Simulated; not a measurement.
# The beryllium atom (singlet): density functionals in def2-QZVPP

Aim: run the beryllium atom (singlet) with a set of functionals in one basis and compare levels, spin and time.

Method: def2-QZVPP, all electrons in the functionals, frozen cores in the correlation of double hybrids and RPA; program: unnamed code, Gaussian basis.

The runs, in order: SPW92, PBE, BLYP, revPBE, r2SCAN, B97M-V, PBE0, B3LYP, r2SCANh, r2SCAN0, BHLYP, CAM-B3LYP, wB97X-V, wB97M-V, HSE06, B2PLYP, PBE-QIDH.

**1. The atom**

A free atom, in its lowest state of this spin that the program finds.

1 atom, charge 0, spin multiplicity 1.

No dispersion term is added; B97M-V, wB97X-V, wB97M-V hold VV10 nonlocal correlation. B3LYP takes the VWN-RPA correlation. HSE06 is the plane-wave form.

**2. SPW92 (unrestricted)**

in.yaml reads:

```yaml
crystal:
  periodic: [false, false, false]
  atoms:
    - {symbol: Be, position_ang: [0.000000, 0.000000, 0.000000]}
basis:
  gaussian: {orbitals: "def2-QZVPP.json"}
magnetization: {spin_polarized: true, initial_magnetization: 0}
hamiltonian: {xc: {name: SPW92}}
```

The run is started by

```sh
dft run in.yaml --threads 1 --pin off --events-out ev --progress --plain --max-ram 2611MiB
```

Standard output:

```text
Functional definition: SPW92
  name "SPW92"
  cite "Dirac, Proc. Camb. Phil. Soc. 26, 376 (1930) doi:10.1017/S0305004100016108"
  cite "Slater, Phys. Rev. 81, 385 (1951) doi:10.1103/PhysRev.81.385"
  cite "Perdew & Wang, Phys. Rev. B 45, 13244 (1992) doi:10.1103/PhysRevB.45.13244"
  exchange = slater_x
  correlation = pw_c
164 factors; their error is unknown
mean field evaluation 1: about -393.1069 eV, gradient 1.3e0 eV
mean field evaluation 2: about -393.1082 eV, gradient 2.2e-1 eV
mean field evaluation 4: about -393.1075 eV, gradient 2.3e-2 eV
mean field evaluation 8: about -393.1075 eV, gradient 4.1e-5 eV
mean field -393.10747968 eV, -14.4464334206 hartree, gradient 4.1e-5 eV, S^2 0.000000; 0 other end points of the search recorded, 0 dependent functions left out
reference -393.10750628 eV, -14.4464343978 hartree; 2, 2 occupied and 34, 34 virtual orbitals, 164 factors
Total energy: -393.10750628 eV, -14.4464343978 hartree
```

It took 0.25 s on 1 thread of Intel Xeon, shared host.

From the report: ⟨S²⟩ of the determinant 0.000 (pure singlet: 0.00).

**3. PBE (unrestricted)**

in.yaml, as its differences from that of step 2:

```diff
@@ -7,2 +7,3 @@
 magnetization: {spin_polarized: true, initial_magnetization: 0}
-hamiltonian: {xc: {name: SPW92}}
+hamiltonian: {xc: {name: PBE}}
+output: {orbitals: {seedname: orbitals}}
```

The command is unchanged.

Standard output:

```text
Functional definition: PBE
  name "PBE"
  cite "Perdew, Burke & Ernzerhof, Phys. Rev. Lett. 77, 3865 (1996) doi:10.1103/PhysRevLett.77.3865"
  parent pbe
  parameter kappa = 0.804
  parameter beta = 0.06672455060314922
  exchange = pbe_x(kappa = kappa, mu = beta*pi^2/3)
  correlation = pbe_c(beta = beta)
164 factors; their error is unknown
mean field evaluation 1: about -398.0989 eV, gradient 4.0e-1 eV
mean field evaluation 2: about -398.0993 eV, gradient 4.3e-2 eV
mean field evaluation 4: about -398.0984 eV, gradient 4.5e-3 eV
mean field evaluation 8: about -398.0984 eV, gradient 1.8e-5 eV
mean field -398.09836566 eV, -14.6298450972 hartree, gradient 1.8e-5 eV, S^2 0.000000; 1 other end points of the search recorded, 0 dependent functions left out
reference -398.09839331 eV, -14.6298461135 hartree; 2, 2 occupied and 34, 34 virtual orbitals, 164 factors
Total energy: -398.09839331 eV, -14.6298461135 hartree
```

It took 0.28 s on 1 thread of Intel Xeon, shared host.

From the report: ⟨S²⟩ of the determinant 0.000 (pure singlet: 0.00).

**4. BLYP (unrestricted)**

in.yaml, as its differences from that of step 3:

```diff
@@ -7,3 +7,2 @@
 magnetization: {spin_polarized: true, initial_magnetization: 0}
-hamiltonian: {xc: {name: PBE}}
-output: {orbitals: {seedname: orbitals}}
+hamiltonian: {xc: {name: BLYP}}
```

Same command.

Standard output:

```text
Functional definition: BLYP
  name "BLYP"
  cite "Becke, Phys. Rev. A 38, 3098 (1988) doi:10.1103/PhysRevA.38.3098"
  cite "Lee, Yang & Parr, Phys. Rev. B 37, 785 (1988) doi:10.1103/PhysRevB.37.785"
  parameter beta = 0.0042
  parameter a = 0.04918
  parameter b = 0.132
  parameter c = 0.2533
  parameter d = 0.349
  exchange = b88_x(beta = beta)
  correlation = lyp_c(a = a, b = b, c = c, d = d)
164 factors; their error is unknown
mean field evaluation 1: about -398.9581 eV, gradient 3.1e-1 eV
mean field evaluation 2: about -398.9589 eV, gradient 8.5e-2 eV
mean field evaluation 4: about -398.9583 eV, gradient 2.1e-2 eV
mean field evaluation 8: about -398.9583 eV, gradient 9.7e-6 eV
mean field -398.95833129 eV, -14.6614482511 hartree, gradient 9.7e-6 eV, S^2 0.000000; 1 other end points of the search recorded, 0 dependent functions left out
reference -398.95853857 eV, -14.6614558686 hartree; 2, 2 occupied and 34, 34 virtual orbitals, 164 factors
Total energy: -398.95853857 eV, -14.6614558686 hartree
```

Wall time 0.4 s (1 thread of Intel Xeon, shared host).

From the report: ⟨S²⟩ of the determinant 0.000 (pure singlet: 0.00).

**5. revPBE (unrestricted)**

in.yaml, as its differences from that of step 4:

```diff
@@ -7,2 +7,2 @@
 magnetization: {spin_polarized: true, initial_magnetization: 0}
-hamiltonian: {xc: {name: BLYP}}
+hamiltonian: {xc: {name: revPBE}}
```

The command is unchanged.

Standard output:

```text
Functional definition: revPBE
  name "revPBE"
  cite "Zhang & Yang, Phys. Rev. Lett. 80, 890 (1998) doi:10.1103/PhysRevLett.80.890"
  cite "Perdew, Burke & Ernzerhof, Phys. Rev. Lett. 77, 3865 (1996) doi:10.1103/PhysRevLett.77.3865"
  parameter kappa = 1.245
  parameter beta = 0.06672455060314922
  exchange = pbe_x(kappa = kappa, mu = beta*pi^2/3)
  correlation = pbe_c(beta = beta)
164 factors; their error is unknown
mean field evaluation 1: about -399.0347 eV, gradient 2.7e-1 eV
mean field evaluation 2: about -399.0350 eV, gradient 3.5e-2 eV
mean field evaluation 4: about -399.0339 eV, gradient 4.5e-3 eV
mean field evaluation 8: about -399.0339 eV, gradient 4.2e-5 eV
mean field -399.03386757 eV, -14.6642241583 hartree, gradient 4.2e-5 eV, S^2 0.000000; 1 other end points of the search recorded, 0 dependent functions left out
reference -399.03390188 eV, -14.6642254192 hartree; 2, 2 occupied and 34, 34 virtual orbitals, 164 factors
Total energy: -399.03390188 eV, -14.6642254192 hartree
```

Wall time 0.36 s (1 thread of Intel Xeon, shared host).

From the report: ⟨S²⟩ of the determinant 0.000 (pure singlet: 0.00).

**6. r2SCAN (unrestricted)**

in.yaml, as its differences from that of step 5:

```diff
@@ -7,2 +7,2 @@
 magnetization: {spin_polarized: true, initial_magnetization: 0}
-hamiltonian: {xc: {name: revPBE}}
+hamiltonian: {xc: {name: r2SCAN}}
```

Same command.

Standard output:

```text
Functional definition: r2SCAN
  name "r2SCAN"
  cite "Furness, Kaplan, Ning, Perdew & Sun, J. Phys. Chem. Lett. 11, 8208 (2020) doi:10.1021/acs.jpclett.0c02405"
  cite "Furness, Kaplan, Ning, Perdew & Sun, J. Phys. Chem. Lett. 11, 9248 (2020) doi:10.1021/acs.jpclett.0c03077"
  parent r2scan
  parameter k0 = 0.174
  parameter k1 = 0.065
  parameter a1 = 4.9479
  exchange = r2scan_x(k0 = k0, k1 = k1, a1 = a1)
  correlation = r2scan_c
164 factors; their error is unknown
mean field evaluation 1: about -398.6171 eV, gradient 2.2e-1 eV
mean field evaluation 2: about -398.6172 eV, gradient 1.5e-2 eV
mean field evaluation 4: about -398.6164 eV, gradient 1.6e-2 eV
mean field evaluation 8: about -398.6164 eV, gradient 1.3e-5 eV
mean field evaluation 16: about -397.8050 eV, gradient 3.8e0 eV
mean field -398.61639880 eV, -14.6488824640 hartree, gradient 1.4e-5 eV, S^2 0.000000; 2 other end points of the search recorded, 0 dependent functions left out
reference -398.61641807 eV, -14.6488831720 hartree; 2, 2 occupied and 34, 34 virtual orbitals, 164 factors
Total energy: -398.61641807 eV, -14.6488831720 hartree
```

It took 0.89 s on 1 thread of Intel Xeon, shared host.

From the report: ⟨S²⟩ of the determinant 0.000 (pure singlet: 0.00).

**7. B97M-V (unrestricted)**

in.yaml, as its differences from that of step 6:

```diff
@@ -7,2 +7,2 @@
 magnetization: {spin_polarized: true, initial_magnetization: 0}
-hamiltonian: {xc: {name: r2SCAN}}
+hamiltonian: {xc: {name: B97M-V}}
```

The command is unchanged.

Standard output, cut to the lines that bear on the results:

```text
Functional definition: B97M-V
  name "B97M-V"
  cite "Mardirossian & Head-Gordon, J. Chem. Phys. 142, 074111 (2015) doi:10.1063/1.4907719"
  cite "Becke, J. Chem. Phys. 107, 8554 (1997) doi:10.1063/1.475007"
  cite "Vydrov & Van Voorhis, J. Chem. Phys. 133, 244103 (2010) doi:10.1063/1.3521275"
  # Of w^i u^j: cxij and so on, Table III.
[...]
  gx(w, u) = cx00 + cx01*u + cx02*u^2 + (cx10 + cx11*u)*w
  gss(w, u) = css00 + css02*u^2 + css10*w + (css32*w^3 + css42*w^4)*u^2
  gos(w, u) = cos00 + cos01*u + cos03*u^3 + cos10*w + cos32*w^3*u^2
[...]
      + integral(e_c_pw_mod_opposite_spin*gos(b97_w_opposite, b97_u_opposite)) + vv10(b, c)
164 factors; their error is unknown
[...]
mean field -399.70788526 eV, -14.6889938515 hartree, gradient 1.7e-5 eV, S^2 0.000000; 0 other end points of the search recorded, 0 dependent functions left out
reference -399.70792612 eV, -14.6889953530 hartree; 2, 2 occupied and 34, 34 virtual orbitals, 164 factors
Total energy: -399.70792612 eV, -14.6889953530 hartree
```

It took 0.71 s on 1 thread of Intel Xeon, shared host.

From the report: ⟨S²⟩ of the determinant 0.000 (pure singlet: 0.00).

**8. PBE0 (unrestricted)**

in.yaml, as its differences from that of step 7:

```diff
@@ -7,2 +7,3 @@
 magnetization: {spin_polarized: true, initial_magnetization: 0}
-hamiltonian: {xc: {name: B97M-V}}
+hamiltonian: {xc: {name: PBE0}}
+output: {orbitals: {seedname: orbitals}}
```

The command is unchanged.

Standard output:

```text
Functional definition: PBE0
  name "PBE0"
  cite "Adamo & Barone, J. Chem. Phys. 110, 6158 (1999) doi:10.1063/1.478522"
  cite "Perdew, Burke & Ernzerhof, Phys. Rev. Lett. 77, 3865 (1996) doi:10.1103/PhysRevLett.77.3865"
  parent pbe
  parameter a = 0.25
  parameter kappa = 0.804
  parameter beta = 0.06672455060314922
  exchange = (1 - a)*pbe_x(kappa = kappa, mu = beta*pi^2/3) + a*exact_x
  correlation = pbe_c(beta = beta)
164 factors; their error is unknown
mean field evaluation 1: about -398.2821 eV, gradient 2.5e-1 eV
mean field evaluation 2: about -398.2822 eV, gradient 6.3e-3 eV
mean field evaluation 4: about -398.2812 eV, gradient 3.3e-3 eV
mean field evaluation 8: about -398.2812 eV, gradient 1.9e-5 eV
mean field -398.28122622 eV, -14.6365650989 hartree, gradient 1.9e-5 eV, S^2 0.000000; 1 other end points of the search recorded, 0 dependent functions left out
reference -398.28124678 eV, -14.6365658544 hartree; 2, 2 occupied and 34, 34 virtual orbitals, 164 factors
Total energy: -398.28124678 eV, -14.6365658544 hartree
```

Run time: 0.34 s. Hardware: 1 thread of Intel Xeon, shared host.

From the report: ⟨S²⟩ of the determinant 0.000 (pure singlet: 0.00).

**9. B3LYP (unrestricted)**

in.yaml, as its differences from that of step 8:

```diff
@@ -7,3 +7,2 @@
 magnetization: {spin_polarized: true, initial_magnetization: 0}
-hamiltonian: {xc: {name: PBE0}}
-output: {orbitals: {seedname: orbitals}}
+hamiltonian: {xc: {name: B3LYP}}
```

The command is unchanged.

Standard output:

```text
Functional definition: B3LYP
  name "B3LYP"
  cite "Stephens, Devlin, Chabalowski & Frisch, J. Phys. Chem. 98, 11623 (1994) doi:10.1021/j100096a001"
  cite "Becke, Phys. Rev. A 38, 3098 (1988) doi:10.1103/PhysRevA.38.3098"
  cite "Lee, Yang & Parr, Phys. Rev. B 37, 785 (1988) doi:10.1103/PhysRevB.37.785"
  cite "Vosko, Wilk & Nusair, Can. J. Phys. 58, 1200 (1980) doi:10.1139/p80-159"
  parameter a0 = 0.2
  parameter ax = 0.72
  parameter ac = 0.81
  exchange = (1 - a0 - ax)*slater_x + ax*b88_x + a0*exact_x
  correlation = (1 - ac)*vwn_rpa_c + ac*lyp_c
164 factors; their error is unknown
mean field evaluation 1: about -399.2809 eV, gradient 2.4e-1 eV
mean field evaluation 2: about -399.2810 eV, gradient 2.1e-2 eV
mean field evaluation 4: about -399.2804 eV, gradient 5.1e-3 eV
mean field evaluation 8: about -399.2804 eV, gradient 3.4e-6 eV
mean field -399.28039657 eV, -14.6732839318 hartree, gradient 3.4e-6 eV, S^2 0.000000; 1 other end points of the search recorded, 0 dependent functions left out
reference -399.28055101 eV, -14.6732896075 hartree; 2, 2 occupied and 34, 34 virtual orbitals, 164 factors
Total energy: -399.28055101 eV, -14.6732896075 hartree
```

Run time: 0.34 s. Hardware: 1 thread of Intel Xeon, shared host.

From the report: ⟨S²⟩ of the determinant 0.000 (pure singlet: 0.00).

**10. r2SCANh (unrestricted)**

in.yaml, as its differences from that of step 9:

```diff
@@ -7,2 +7,2 @@
 magnetization: {spin_polarized: true, initial_magnetization: 0}
-hamiltonian: {xc: {name: B3LYP}}
+hamiltonian: {xc: {name: r2SCANh}}
```

Same command.

Standard output, cut to the lines that bear on the results:

```text
Functional definition: r2SCANh
  name "r2SCANh"
  cite "Bursch, Neugebauer, Ehlert & Grimme, J. Chem. Phys. 156, 134105 (2022) doi:10.1063/5.0086040"
  cite "Furness, Kaplan, Ning, Perdew & Sun, J. Phys. Chem. Lett. 11, 8208 (2020) doi:10.1021/acs.jpclett.0c02405"
  cite "Furness, Kaplan, Ning, Perdew & Sun, J. Phys. Chem. Lett. 11, 9248 (2020) doi:10.1021/acs.jpclett.0c03077"
  parent r2scan
[...]
164 factors; their error is unknown
[...]
mean field -398.63403229 eV, -14.6495304827 hartree, gradient 1.2e-5 eV, S^2 0.000000; 2 other end points of the search recorded, 0 dependent functions left out
reference -398.63404974 eV, -14.6495311242 hartree; 2, 2 occupied and 34, 34 virtual orbitals, 164 factors
Total energy: -398.63404974 eV, -14.6495311242 hartree
```

Wall time 0.95 s (1 thread of Intel Xeon, shared host).

From the report: ⟨S²⟩ of the determinant 0.000 (pure singlet: 0.00).

(Part 1 of 2 ends here.)
